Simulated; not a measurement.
# O2+ (quartet): B3LYP, r2SCAN0 over a scan of the distance O1–O2, 6-31G

How well do these functionals follow the top wave-function level for O2+ (quartet) over a scan of the distance O1–O2?

Program: an electronic-structure code, Gaussian basis. Level of theory: 6-31G, all electrons in the functionals. These are calculated values, not measurements.

Plan: B3LYP, r2SCAN0, at 1.080 Å; 1.194 Å; 1.346 Å; 1.468 Å; 1.618 Å; 1.858 Å; 2.105 Å; 2.459 Å; 2.971 Å; 3.673 Å; 4.479 Å.

25 further runs of the same task are left out: 1 for a known fault of the program, 20 that didn't finish, 4 set aside as unsound or not needed. Runs told in other sessions of the task aren't counted.

**1. What is computed**

The geometry derives from a PBE0/def2-TZVP stationary point (not a proven minimum). One bond is set to the value named and the two fragments are kept rigid.

2 atoms, charge 1, spin multiplicity 4.

Atoms are counted from 1 here; the program's logs count them from 0.

Bond lengths: O1–O2 1.346 Å.

No dispersion term is added. B3LYP takes the VWN-RPA correlation.

The geometry shown and the zero of energy belong to the point 1.346 Å. The yardstick, FCI, and other wave-function levels (R restricted, U unrestricted, valence and pair active spaces) come from earlier runs.

**2. B3LYP, 1.080 Å**

Input file in.yaml:

```yaml
crystal:
  periodic: [false, false, false]
  atoms:
    - {symbol: O, position_ang: [0.000000, 0.000000, 0.000000]}
    - {symbol: O, position_ang: [0.000000, 0.000000, 1.080000]}
basis:
  gaussian: {orbitals: 6-31G}
total_charge: 1
magnetization: {spin_polarized: true, initial_magnetization: 3}
hamiltonian: {xc: {name: B3LYP}}
```

Launch:

```bash
dft run in.yaml --threads 1 --pin off --events-out ev --progress --plain --max-ram 2393MiB
```

The program printed:

```text
Functional definition: B3LYP
  name "B3LYP"
  cite "Stephens, Devlin, Chabalowski & Frisch, J. Phys. Chem. 98, 11623 (1994) doi:10.1021/j100096a001"
  cite "Becke, Phys. Rev. A 38, 3098 (1988) doi:10.1103/PhysRevA.38.3098"
  cite "Lee, Yang & Parr, Phys. Rev. B 37, 785 (1988) doi:10.1103/PhysRevB.37.785"
  cite "Vosko, Wilk & Nusair, Can. J. Phys. 58, 1200 (1980) doi:10.1139/p80-159"
  parameter a0 = 0.2
  parameter ax = 0.72
  parameter ac = 0.81
  exchange = (1 - a0 - ax)*slater_x + ax*b88_x + a0*exact_x
  correlation = (1 - ac)*vwn_rpa_c + ac*lyp_c
155 factors; integrals over basis functions are off by at most 9.5e-5 eV
mean field evaluation 1: about -4067.7602 eV, gradient 1.8e1 eV
mean field evaluation 2: about -4068.5780 eV, gradient 1.1e1 eV
mean field evaluation 4: about -4069.0082 eV, gradient 2.5e-1 eV
mean field evaluation 8: about -4069.0077 eV, gradient 2.0e-3 eV
mean field evaluation 16: about -4069.0077 eV, gradient 2.3e-6 eV
mean field -4069.00773978 eV, -149.5332763642 hartree, gradient 1.7e-6 eV, S^2 3.756978; 1 other end points of the search recorded, 0 dependent functions left out
reference -4069.00782825 eV, -149.5332796156 hartree; 9, 6 occupied and 9, 12 virtual orbitals, 155 factors
Total energy: -4069.00782825 eV, -149.5332796156 hartree
```

Run time: 0.33 s. Hardware: 1 thread of Arm Neoverse V2, shared host.

From the report: ⟨S²⟩ of the determinant 3.757 (pure quartet: 3.75).

**3. B3LYP, 1.194 Å**

Edit in.yaml of step 2 so:

```diff
@@ -4,3 +4,3 @@
     - {symbol: O, position_ang: [0.000000, 0.000000, 0.000000]}
-    - {symbol: O, position_ang: [0.000000, 0.000000, 1.080000]}
+    - {symbol: O, position_ang: [0.000000, 0.000000, 1.194000]}
 basis:
```

The command is unchanged.

The program printed, shortened:

```text
Functional definition: B3LYP
  name "B3LYP"
  cite "Stephens, Devlin, Chabalowski & Frisch, J. Phys. Chem. 98, 11623 (1994) doi:10.1021/j100096a001"
  cite "Becke, Phys. Rev. A 38, 3098 (1988) doi:10.1103/PhysRevA.38.3098"
  cite "Lee, Yang & Parr, Phys. Rev. B 37, 785 (1988) doi:10.1103/PhysRevB.37.785"
  cite "Vosko, Wilk & Nusair, Can. J. Phys. 58, 1200 (1980) doi:10.1139/p80-159"
[...]
155 factors; integrals over basis functions are off by at most 9.7e-5 eV
[...]
mean field -4071.58780321 eV, -149.6280919465 hartree, gradient 4.2e-6 eV, S^2 3.756014; 1 other end points of the search recorded, 0 dependent functions left out
reference -4071.58790205 eV, -149.6280955788 hartree; 9, 6 occupied and 9, 12 virtual orbitals, 155 factors
Total energy: -4071.58790205 eV, -149.6280955788 hartree
```

Run time: 0.33 s. Hardware: 1 thread of Arm Neoverse V2, shared host.

From the report: ⟨S²⟩ of the determinant 3.756 (pure quartet: 3.75).

**4. B3LYP, 1.346 Å**

Edit in.yaml of step 3 so:

```diff
@@ -4,3 +4,3 @@
     - {symbol: O, position_ang: [0.000000, 0.000000, 0.000000]}
-    - {symbol: O, position_ang: [0.000000, 0.000000, 1.194000]}
+    - {symbol: O, position_ang: [0.000000, 0.000000, 1.345600]}
 basis:
```

The command is unchanged.

The program printed, shortened:

```text
Functional definition: B3LYP
  name "B3LYP"
  cite "Stephens, Devlin, Chabalowski & Frisch, J. Phys. Chem. 98, 11623 (1994) doi:10.1021/j100096a001"
  cite "Becke, Phys. Rev. A 38, 3098 (1988) doi:10.1103/PhysRevA.38.3098"
  cite "Lee, Yang & Parr, Phys. Rev. B 37, 785 (1988) doi:10.1103/PhysRevB.37.785"
  cite "Vosko, Wilk & Nusair, Can. J. Phys. 58, 1200 (1980) doi:10.1139/p80-159"
[...]
155 factors; integrals over basis functions are off by at most 9.9e-5 eV
[...]
mean field -4072.96428918 eV, -149.6786768730 hartree, gradient 3.2e-5 eV, S^2 3.756138; 0 other end points of the search recorded, 0 dependent functions left out
reference -4072.96438946 eV, -149.6786805583 hartree; 9, 6 occupied and 9, 12 virtual orbitals, 155 factors
Total energy: -4072.96438946 eV, -149.6786805583 hartree
```

Run time: 0.3 s. Hardware: 1 thread of Arm Neoverse V2, shared host.

From the report: ⟨S²⟩ of the determinant 3.756 (pure quartet: 3.75).

**5. B3LYP, 1.468 Å**

Edit in.yaml of step 4 so:

```diff
@@ -4,3 +4,3 @@
     - {symbol: O, position_ang: [0.000000, 0.000000, 0.000000]}
-    - {symbol: O, position_ang: [0.000000, 0.000000, 1.345600]}
+    - {symbol: O, position_ang: [0.000000, 0.000000, 1.468000]}
 basis:
```

Launched as before.

The program printed, shortened:

```text
Functional definition: B3LYP
  name "B3LYP"
  cite "Stephens, Devlin, Chabalowski & Frisch, J. Phys. Chem. 98, 11623 (1994) doi:10.1021/j100096a001"
  cite "Becke, Phys. Rev. A 38, 3098 (1988) doi:10.1103/PhysRevA.38.3098"
  cite "Lee, Yang & Parr, Phys. Rev. B 37, 785 (1988) doi:10.1103/PhysRevB.37.785"
  cite "Vosko, Wilk & Nusair, Can. J. Phys. 58, 1200 (1980) doi:10.1139/p80-159"
[...]
153 factors; integrals over basis functions are off by at most 9.9e-5 eV
[...]
mean field -4073.17918742 eV, -149.6865742376 hartree, gradient 4.5e-5 eV, S^2 3.755989; 0 other end points of the search recorded, 0 dependent functions left out
reference -4073.17928883 eV, -149.6865779645 hartree; 9, 6 occupied and 9, 12 virtual orbitals, 153 factors
Total energy: -4073.17928883 eV, -149.6865779645 hartree
```

Run time: 0.3 s. Hardware: 1 thread of Arm Neoverse V2, shared host.

From the report: ⟨S²⟩ of the determinant 3.756 (pure quartet: 3.75).

From 1.346 Å: -20.7 kJ/mol.

**6. B3LYP, 1.618 Å**

Edit in.yaml of step 5 so:

```diff
@@ -4,3 +4,3 @@
     - {symbol: O, position_ang: [0.000000, 0.000000, 0.000000]}
-    - {symbol: O, position_ang: [0.000000, 0.000000, 1.468000]}
+    - {symbol: O, position_ang: [0.000000, 0.000000, 1.618000]}
 basis:
```

The command is unchanged.

The program printed, shortened:

```text
Functional definition: B3LYP
  name "B3LYP"
  cite "Stephens, Devlin, Chabalowski & Frisch, J. Phys. Chem. 98, 11623 (1994) doi:10.1021/j100096a001"
  cite "Becke, Phys. Rev. A 38, 3098 (1988) doi:10.1103/PhysRevA.38.3098"
  cite "Lee, Yang & Parr, Phys. Rev. B 37, 785 (1988) doi:10.1103/PhysRevB.37.785"
  cite "Vosko, Wilk & Nusair, Can. J. Phys. 58, 1200 (1980) doi:10.1139/p80-159"
[...]
151 factors; integrals over basis functions are off by at most 1.0e-4 eV
[...]
mean field -4072.92036858 eV, -149.6770628208 hartree, gradient 5.6e-5 eV, S^2 3.755758; 1 other end points of the search recorded, 0 dependent functions left out
reference -4072.92047159 eV, -149.6770666062 hartree; 9, 6 occupied and 9, 12 virtual orbitals, 151 factors
Total energy: -4072.92047159 eV, -149.6770666062 hartree
```

Wall time 0.33 s (1 thread of Arm Neoverse V2, shared host).

From the report: ⟨S²⟩ of the determinant 3.756 (pure quartet: 3.75).

From 1.346 Å: +4.2 kJ/mol.

**7. B3LYP, 1.858 Å**

Edit in.yaml of step 6 so:

```diff
@@ -4,3 +4,3 @@
     - {symbol: O, position_ang: [0.000000, 0.000000, 0.000000]}
-    - {symbol: O, position_ang: [0.000000, 0.000000, 1.618000]}
+    - {symbol: O, position_ang: [0.000000, 0.000000, 1.858000]}
 basis:
```

Same command.

The program printed, shortened:

```text
Functional definition: B3LYP
  name "B3LYP"
  cite "Stephens, Devlin, Chabalowski & Frisch, J. Phys. Chem. 98, 11623 (1994) doi:10.1021/j100096a001"
  cite "Becke, Phys. Rev. A 38, 3098 (1988) doi:10.1103/PhysRevA.38.3098"
  cite "Lee, Yang & Parr, Phys. Rev. B 37, 785 (1988) doi:10.1103/PhysRevB.37.785"
  cite "Vosko, Wilk & Nusair, Can. J. Phys. 58, 1200 (1980) doi:10.1139/p80-159"
[...]
150 factors; integrals over basis functions are off by at most 2.0e-4 eV
[...]
mean field -4072.20426943 eV, -149.6507466622 hartree, gradient 8.4e-6 eV, S^2 4.230440; 12 other end points of the search recorded, 0 dependent functions left out
reference -4072.20437614 eV, -149.6507505838 hartree; 9, 6 occupied and 9, 12 virtual orbitals, 150 factors
Total energy: -4072.20437614 eV, -149.6507505838 hartree
```

Wall time 1.5 s (1 thread of Arm Neoverse V2, shared host).

From the report: ⟨S²⟩ of the determinant 4.230 (pure quartet: 3.75).

From 1.346 Å: +73.3 kJ/mol.

**8. B3LYP, 2.105 Å**

Edit in.yaml of step 7 so:

```diff
@@ -4,3 +4,3 @@
     - {symbol: O, position_ang: [0.000000, 0.000000, 0.000000]}
-    - {symbol: O, position_ang: [0.000000, 0.000000, 1.858000]}
+    - {symbol: O, position_ang: [0.000000, 0.000000, 2.105000]}
 basis:
```

Same command.

The program printed, shortened:

```text
Functional definition: B3LYP
  name "B3LYP"
  cite "Stephens, Devlin, Chabalowski & Frisch, J. Phys. Chem. 98, 11623 (1994) doi:10.1021/j100096a001"
  cite "Becke, Phys. Rev. A 38, 3098 (1988) doi:10.1103/PhysRevA.38.3098"
  cite "Lee, Yang & Parr, Phys. Rev. B 37, 785 (1988) doi:10.1103/PhysRevB.37.785"
  cite "Vosko, Wilk & Nusair, Can. J. Phys. 58, 1200 (1980) doi:10.1139/p80-159"
[...]
150 factors; integrals over basis functions are off by at most 2.9e-4 eV
[...]
mean field -4072.19003652 eV, -149.6502236125 hartree, gradient 2.9e-7 eV, S^2 4.739436; 11 other end points of the search recorded, 0 dependent functions left out
reference -4072.19014950 eV, -149.6502277645 hartree; 9, 6 occupied and 9, 12 virtual orbitals, 150 factors
Total energy: -4072.19014950 eV, -149.6502277645 hartree
```

It took 1.9 s on 1 thread of Arm Neoverse V2, shared host.

From the report: ⟨S²⟩ of the determinant 4.739 (pure quartet: 3.75). The determinant of B3LYP (⟨S²⟩ 4.74) is far from a pure spin state, so its energy mixes those of several spin states; that is harmless only where they are near-degenerate.

From 1.346 Å: +74.7 kJ/mol.

**9. B3LYP, 2.459 Å**

Edit in.yaml of step 8 so:

```diff
@@ -4,3 +4,3 @@
     - {symbol: O, position_ang: [0.000000, 0.000000, 0.000000]}
-    - {symbol: O, position_ang: [0.000000, 0.000000, 2.105000]}
+    - {symbol: O, position_ang: [0.000000, 0.000000, 2.459000]}
 basis:
```

Launched as before.

The program printed, shortened:

```text
Functional definition: B3LYP
  name "B3LYP"
  cite "Stephens, Devlin, Chabalowski & Frisch, J. Phys. Chem. 98, 11623 (1994) doi:10.1021/j100096a001"
  cite "Becke, Phys. Rev. A 38, 3098 (1988) doi:10.1103/PhysRevA.38.3098"
  cite "Lee, Yang & Parr, Phys. Rev. B 37, 785 (1988) doi:10.1103/PhysRevB.37.785"
  cite "Vosko, Wilk & Nusair, Can. J. Phys. 58, 1200 (1980) doi:10.1139/p80-159"
[...]
152 factors; integrals over basis functions are off by at most 2.6e-4 eV
[...]
mean field -4072.09008309 eV, -149.6465503917 hartree, gradient 1.6e-6 eV, S^2 4.753251; 11 other end points of the search recorded, 0 dependent functions left out
reference -4072.09020296 eV, -149.6465547968 hartree; 9, 6 occupied and 9, 12 virtual orbitals, 152 factors
Total energy: -4072.09020296 eV, -149.6465547968 hartree
```

Wall time 1.4 s (1 thread of Arm Neoverse V2, shared host).

From the report: ⟨S²⟩ of the determinant 4.753 (pure quartet: 3.75). The determinant of B3LYP (⟨S²⟩ 4.75) is far from a pure spin state, so its energy mixes those of several spin states; that is harmless only where they are near-degenerate.

From 1.346 Å: +84.3 kJ/mol.

**10. B3LYP, 2.971 Å**

Edit in.yaml of step 9 so:

```diff
@@ -4,3 +4,3 @@
     - {symbol: O, position_ang: [0.000000, 0.000000, 0.000000]}
-    - {symbol: O, position_ang: [0.000000, 0.000000, 2.459000]}
+    - {symbol: O, position_ang: [0.000000, 0.000000, 2.971000]}
 basis:
```

Launched as before.

The program printed, shortened:

```text
Functional definition: B3LYP
  name "B3LYP"
  cite "Stephens, Devlin, Chabalowski & Frisch, J. Phys. Chem. 98, 11623 (1994) doi:10.1021/j100096a001"
  cite "Becke, Phys. Rev. A 38, 3098 (1988) doi:10.1103/PhysRevA.38.3098"
  cite "Lee, Yang & Parr, Phys. Rev. B 37, 785 (1988) doi:10.1103/PhysRevB.37.785"
  cite "Vosko, Wilk & Nusair, Can. J. Phys. 58, 1200 (1980) doi:10.1139/p80-159"
[...]
153 factors; integrals over basis functions are off by at most 1.0e-4 eV
[...]
mean field -4071.84254461 eV, -149.6374535203 hartree, gradient 2.9e-6 eV, S^2 4.755275; 12 other end points of the search recorded, 0 dependent functions left out
reference -4071.84267010 eV, -149.6374581322 hartree; 9, 6 occupied and 9, 12 virtual orbitals, 153 factors
Total energy: -4071.84267010 eV, -149.6374581322 hartree
```

Wall time 1.6 s (1 thread of Arm Neoverse V2, shared host).

From the report: ⟨S²⟩ of the determinant 4.755 (pure quartet: 3.75). The determinant of B3LYP (⟨S²⟩ 4.76) is far from a pure spin state, so its energy mixes those of several spin states; that is harmless only where they are near-degenerate.

From 1.346 Å: +108.2 kJ/mol.

**11. B3LYP, 3.673 Å**

Edit in.yaml of step 10 so:

```diff
@@ -4,3 +4,3 @@
     - {symbol: O, position_ang: [0.000000, 0.000000, 0.000000]}
-    - {symbol: O, position_ang: [0.000000, 0.000000, 2.971000]}
+    - {symbol: O, position_ang: [0.000000, 0.000000, 3.673000]}
 basis:
```

Launched as before.

The program printed, shortened:

```text
Functional definition: B3LYP
  name "B3LYP"
  cite "Stephens, Devlin, Chabalowski & Frisch, J. Phys. Chem. 98, 11623 (1994) doi:10.1021/j100096a001"
  cite "Becke, Phys. Rev. A 38, 3098 (1988) doi:10.1103/PhysRevA.38.3098"
  cite "Lee, Yang & Parr, Phys. Rev. B 37, 785 (1988) doi:10.1103/PhysRevB.37.785"
  cite "Vosko, Wilk & Nusair, Can. J. Phys. 58, 1200 (1980) doi:10.1139/p80-159"
[...]
150 factors; integrals over basis functions are off by at most 2.5e-4 eV
[...]
mean field -4071.73821121 eV, -149.6336193385 hartree, gradient 1.0e-6 eV, S^2 4.754584; 12 other end points of the search recorded, 0 dependent functions left out
reference -4071.73835228 eV, -149.6336245231 hartree; 9, 6 occupied and 9, 12 virtual orbitals, 150 factors
Total energy: -4071.73835228 eV, -149.6336245231 hartree
```

It took 1.8 s on 1 thread of Arm Neoverse V2, shared host.

From the report: ⟨S²⟩ of the determinant 4.755 (pure quartet: 3.75). The determinant of B3LYP (⟨S²⟩ 4.75) is far from a pure spin state, so its energy mixes those of several spin states; that is harmless only where they are near-degenerate.

From 1.346 Å: +118.3 kJ/mol.

**12. B3LYP, 4.479 Å**

Edit in.yaml of step 11 so:

```diff
@@ -4,3 +4,3 @@
     - {symbol: O, position_ang: [0.000000, 0.000000, 0.000000]}
-    - {symbol: O, position_ang: [0.000000, 0.000000, 3.673000]}
+    - {symbol: O, position_ang: [0.000000, 0.000000, 4.479000]}
 basis:
```

Same command.

The program printed, shortened:

```text
Functional definition: B3LYP
  name "B3LYP"
  cite "Stephens, Devlin, Chabalowski & Frisch, J. Phys. Chem. 98, 11623 (1994) doi:10.1021/j100096a001"
  cite "Becke, Phys. Rev. A 38, 3098 (1988) doi:10.1103/PhysRevA.38.3098"
  cite "Lee, Yang & Parr, Phys. Rev. B 37, 785 (1988) doi:10.1103/PhysRevB.37.785"
  cite "Vosko, Wilk & Nusair, Can. J. Phys. 58, 1200 (1980) doi:10.1139/p80-159"
[...]
150 factors; integrals over basis functions are off by at most 1.0e-4 eV
[...]
mean field -4071.78789838 eV, -149.6354453085 hartree, gradient 4.7e-6 eV, S^2 4.754307; 13 other end points of the search recorded, 0 dependent functions left out
reference -4071.78804577 eV, -149.6354507250 hartree; 9, 6 occupied and 9, 12 virtual orbitals, 150 factors
Total energy: -4071.78804577 eV, -149.6354507250 hartree
```

Wall time 2.5 s (1 thread of Arm Neoverse V2, shared host).

From the report: ⟨S²⟩ of the determinant 4.754 (pure quartet: 3.75). The determinant of B3LYP (⟨S²⟩ 4.75) is far from a pure spin state, so its energy mixes those of several spin states; that is harmless only where they are near-degenerate.

From 1.346 Å: +113.5 kJ/mol.

**13. r2SCAN0, 1.080 Å**

Input file in.yaml:

```yaml
crystal:
  periodic: [false, false, false]
  atoms:
    - {symbol: O, position_ang: [0.000000, 0.000000, 0.000000]}
    - {symbol: O, position_ang: [0.000000, 0.000000, 1.080000]}
basis:
  gaussian: {orbitals: 6-31G}
total_charge: 1
magnetization: {spin_polarized: true, initial_magnetization: 3}
hamiltonian: {xc: {name: r2SCAN0}}
```

Same command.

The program printed, shortened:

```text
Functional definition: r2SCAN0
  name "r2SCAN0"
  cite "Bursch, Neugebauer, Ehlert & Grimme, J. Chem. Phys. 156, 134105 (2022) doi:10.1063/5.0086040"
  cite "Furness, Kaplan, Ning, Perdew & Sun, J. Phys. Chem. Lett. 11, 8208 (2020) doi:10.1021/acs.jpclett.0c02405"
  cite "Furness, Kaplan, Ning, Perdew & Sun, J. Phys. Chem. Lett. 11, 9248 (2020) doi:10.1021/acs.jpclett.0c03077"
  parent r2scan
[...]
155 factors; integrals over basis functions are off by at most 9.5e-5 eV
[...]
mean field -4066.66759651 eV, -149.4472776854 hartree, gradient 9.6e-6 eV, S^2 3.759816; 3 other end points of the search recorded, 0 dependent functions left out
reference -4066.66759787 eV, -149.4472777356 hartree; 9, 6 occupied and 9, 12 virtual orbitals, 155 factors
Total energy: -4066.66759787 eV, -149.4472777356 hartree
```

Wall time 1.7 s (1 thread of Arm Neoverse V2, shared host).

From the report: ⟨S²⟩ of the determinant 3.760 (pure quartet: 3.75).

**14. r2SCAN0, 1.194 Å**

Edit in.yaml of step 13 so:

```diff
@@ -4,3 +4,3 @@
     - {symbol: O, position_ang: [0.000000, 0.000000, 0.000000]}
-    - {symbol: O, position_ang: [0.000000, 0.000000, 1.080000]}
+    - {symbol: O, position_ang: [0.000000, 0.000000, 1.194000]}
 basis:
```

Launched as before.

The program printed, shortened:

```text
Functional definition: r2SCAN0
  name "r2SCAN0"
  cite "Bursch, Neugebauer, Ehlert & Grimme, J. Chem. Phys. 156, 134105 (2022) doi:10.1063/5.0086040"
  cite "Furness, Kaplan, Ning, Perdew & Sun, J. Phys. Chem. Lett. 11, 8208 (2020) doi:10.1021/acs.jpclett.0c02405"
  cite "Furness, Kaplan, Ning, Perdew & Sun, J. Phys. Chem. Lett. 11, 9248 (2020) doi:10.1021/acs.jpclett.0c03077"
  parent r2scan
[...]
155 factors; integrals over basis functions are off by at most 9.7e-5 eV
[...]
mean field -4069.26910718 eV, -149.5428814392 hartree, gradient 8.2e-6 eV, S^2 3.760939; 1 other end points of the search recorded, 0 dependent functions left out
reference -4069.26910857 eV, -149.5428814903 hartree; 9, 6 occupied and 9, 12 virtual orbitals, 155 factors
Total energy: -4069.26910857 eV, -149.5428814903 hartree
```

It took 0.78 s on 1 thread of Arm Neoverse V2, shared host.

From the report: ⟨S²⟩ of the determinant 3.761 (pure quartet: 3.75).

**15. r2SCAN0, 1.346 Å**

Edit in.yaml of step 14 so:

```diff
@@ -4,3 +4,3 @@
     - {symbol: O, position_ang: [0.000000, 0.000000, 0.000000]}
-    - {symbol: O, position_ang: [0.000000, 0.000000, 1.194000]}
+    - {symbol: O, position_ang: [0.000000, 0.000000, 1.345600]}
 basis:
```

Launched as before.

The program printed, shortened:

```text
Functional definition: r2SCAN0
  name "r2SCAN0"
  cite "Bursch, Neugebauer, Ehlert & Grimme, J. Chem. Phys. 156, 134105 (2022) doi:10.1063/5.0086040"
  cite "Furness, Kaplan, Ning, Perdew & Sun, J. Phys. Chem. Lett. 11, 8208 (2020) doi:10.1021/acs.jpclett.0c02405"
  cite "Furness, Kaplan, Ning, Perdew & Sun, J. Phys. Chem. Lett. 11, 9248 (2020) doi:10.1021/acs.jpclett.0c03077"
  parent r2scan
[...]
155 factors; integrals over basis functions are off by at most 9.9e-5 eV
[...]
mean field -4070.45723182 eV, -149.5865442144 hartree, gradient 2.1e-5 eV, S^2 3.761344; 0 other end points of the search recorded, 0 dependent functions left out
reference -4070.45723325 eV, -149.5865442670 hartree; 9, 6 occupied and 9, 12 virtual orbitals, 155 factors
Total energy: -4070.45723325 eV, -149.5865442670 hartree
```

Run time: 0.75 s. Hardware: 1 thread of Arm Neoverse V2, shared host.

From the report: ⟨S²⟩ of the determinant 3.761 (pure quartet: 3.75).

**16. r2SCAN0, 1.468 Å**

Edit in.yaml of step 15 so:

```diff
@@ -4,3 +4,3 @@
     - {symbol: O, position_ang: [0.000000, 0.000000, 0.000000]}
-    - {symbol: O, position_ang: [0.000000, 0.000000, 1.345600]}
+    - {symbol: O, position_ang: [0.000000, 0.000000, 1.468000]}
 basis:
```

Same command.

The program printed, shortened:

```text
Functional definition: r2SCAN0
  name "r2SCAN0"
  cite "Bursch, Neugebauer, Ehlert & Grimme, J. Chem. Phys. 156, 134105 (2022) doi:10.1063/5.0086040"
  cite "Furness, Kaplan, Ning, Perdew & Sun, J. Phys. Chem. Lett. 11, 8208 (2020) doi:10.1021/acs.jpclett.0c02405"
  cite "Furness, Kaplan, Ning, Perdew & Sun, J. Phys. Chem. Lett. 11, 9248 (2020) doi:10.1021/acs.jpclett.0c03077"
  parent r2scan
[...]
153 factors; integrals over basis functions are off by at most 9.9e-5 eV
[...]
mean field -4070.54390599 eV, -149.5897294314 hartree, gradient 8.4e-5 eV, S^2 3.761069; 0 other end points of the search recorded, 0 dependent functions left out
reference -4070.54390745 eV, -149.5897294851 hartree; 9, 6 occupied and 9, 12 virtual orbitals, 153 factors
Total energy: -4070.54390745 eV, -149.5897294851 hartree
```

Wall time 0.75 s (1 thread of Arm Neoverse V2, shared host).

From the report: ⟨S²⟩ of the determinant 3.761 (pure quartet: 3.75).

From 1.346 Å: -8.4 kJ/mol.

(Continued in part 2 of 2.)
